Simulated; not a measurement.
PtS (P4₂/mmc, No. 131) was calculated with r²SCANh (plane waves, PAW).

Run with plane-wave cutoff 520 eV, 8×8×4 k mesh (along the axes of the cell as run), Fermi–Dirac smearing 0.01 eV, scalar-relativistic PAW data made under PBE.

Cell (measured lattice):

```cif
data_Pt2S2
_chemical_formula_sum 'Pt2 S2'
_space_group_name_H-M_alt 'P 1'
_space_group_IT_number 1
_cell_length_a 3.47000
_cell_length_b 3.47000
_cell_length_c 6.10000
_cell_angle_alpha 90.000
_cell_angle_beta 90.000
_cell_angle_gamma 90.000
loop_
_space_group_symop_operation_xyz
  'x, y, z'
loop_
_atom_site_label
_atom_site_type_symbol
_atom_site_fract_x
_atom_site_fract_y
_atom_site_fract_z
_atom_site_occupancy
Pt1 Pt 0.00000 0.50000 0.00000 1
Pt2 Pt 0.50000 0.00000 0.50000 1
S1 S 0.00000 0.00000 0.25000 1
S2 S 0.00000 0.00000 0.75000 1
```

Problem. What does this level give for the band gap, smallest direct gap on the k points sampled and direct gap at Γ?

Solution. 
- band gap: 1.52 eV (on the SCF k mesh)
- smallest direct gap on the k points sampled: 1.58 eV
- direct gap at Γ: 5.95 eV

Measured, for comparison: band gap 0.8 eV (room temperature, no zero-point or thermal correction; as tabulated in Setten et al. (2017), arXiv:1709.07349).

Note: cell and atoms aren't relaxed at this level (pressure 1.4 GPa).

Spin–orbit coupling is not included.

Computed values are for the static lattice.
